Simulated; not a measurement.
# Data sheet: BeBr$_{2}$ (DFT)

BeBr$_{2}$:
```
CELL_PARAMETERS angstrom
     -3.25512     5.94638     2.79384
      3.25512    -5.94638     2.79384
      3.25512     5.94638    -2.79384
ATOMIC_POSITIONS crystal
  Br 0.10097 0.18448 0.28546
  Br 0.89903 0.81552 0.71454
  Br 0.39903 0.68448 0.08351
  Br 0.60097 0.31552 0.91649
  Be 0.25000 0.25000 0.00000
  Be 0.75000 0.75000 0.00000
```

Space group Ibam (No. 72); conventional cell a = 6.510 Å, b = 11.893 Å, c = 5.588 Å, α = β = γ = 90.00°.

Method: plane-wave PAW PBE. Geometry: relaxed at this level of theory. Other levels are named where they apply.

### Cell and energy

```json
{
 "volume_per_atom": "36.05 Å³",
 "density": "2.59 g/cm³",
 "Formation energy from the elements (no fitted shifts)": "-1.04 eV/atom"
}
```

### Electronic structure

```json
{
  "band_gap": "5.16 eV (indirect)",
  "valence_band_maximum": "on the Σ0–Γ line, 17 % of the way from Σ0 (k = 0.271, -0.271, -0.271 in fractions of the reciprocal vectors)",
  "conduction_band_minimum": "at Γ",
  "smallest_direct_gap_on_the_standard_path": "5.25 eV",
  "electron_effective_mass": "0.42, 0.43, 0.44 mₑ (principal values)"
}
```

### Mechanics

```json
{
 "Bulk modulus (Birch–Murnaghan fit)": "0.9 GPa",
 "Pressure derivative B′": "11.0"
}
```

Measured values beside these (the calculation is for a static lattice, so differences also hold thermal and zero-point effects unless the basis says static lattice):

| quantity | measured | PBE | basis and source |
|---|---|---|---|
| ΔH_f (eV/atom) | -1.23 | -1.04 | room temperature; 298 K; as given in Amanda Wang, Ryan Kingsbury, Matthew McDermott et al., Scientific Reports (2021), doi:10.1038/s41598-021-94550-5 |

The workflow started from an entry of the Crystallography Open Database (COD). Whether it is the stable phase at ambient conditions was not checked. The PBE relaxation kept the symmetry of its start; whether a distortion lowers the energy is not shown. The volume lies over 15 % above that of the usual cell of this phase: another minimum, or an error of the functional. A crystal of weakly bound chains computed without a dispersion correction: the cell and the soft elastic constants depend strongly on that. The references are the lowest solids computed at this level, not always the standard phases. Spin–orbit coupling is left out wherever it is not named.

Potentials: the later of the program's two PAW sets.
